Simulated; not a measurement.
With plane-wave PAW PBEsol, LaAlO₃ in the cubic perovskite structure (Pm-3m) relaxes to a = 3.772 Å. La has 12 nearest neighbours from 2.67 Å (cuboctahedral); Al has 6 nearest neighbours from 1.89 Å (octahedral). Against the elements it lies at -3.35 eV/atom, with no fitted shifts.

The Kohn–Sham gap is 3.45 eV (indirect). The valence maximum lies at R and the conduction minimum at Γ. HSE06 on the same cell gives 4.89 eV. Gap from PBEsol with spin–orbit coupling: 3.44 eV.

The bulk modulus is 207 GPa. The relaxed-ion elastic constants in GPa are C11 = 360, C12 = 131, C44 = 159. The elastic constants imply a Debye temperature near 686 K. Perturbation theory gives ε∞ = 4.87. Letting the ions move raises it to ε0 = 34.9. Born charges are La +4.49, Al +2.90, O -2.46 e. The phonon dispersion is unstable, down to 100i cm⁻¹. Without the LO–TO term the highest mode at Γ lies at 674 cm⁻¹.

Measured, for comparison: a (Å) 3.810 [high temperature; as given in Fedwa El-Mellouhi, Edward N. Brothers, Melissa J. Lucero et al., Physical Review B (2013), arXiv:1211.6371] against 3.772. The calculation is for a static lattice.

This is a known high-temperature phase of the composition, computed here at zero pressure and temperature. The cell was relaxed with PBEsol under the symmetry of its start. The references are the lowest solids computed at this level, not always the standard phases (solids in place of the gases). Spin–orbit coupling is left out wherever it is not named.

Potentials: the earlier of the program's two PAW sets. The files were generated under PBE; for other functionals the program regenerates the frozen cores, and for LDA and PBEsol the local potential too.
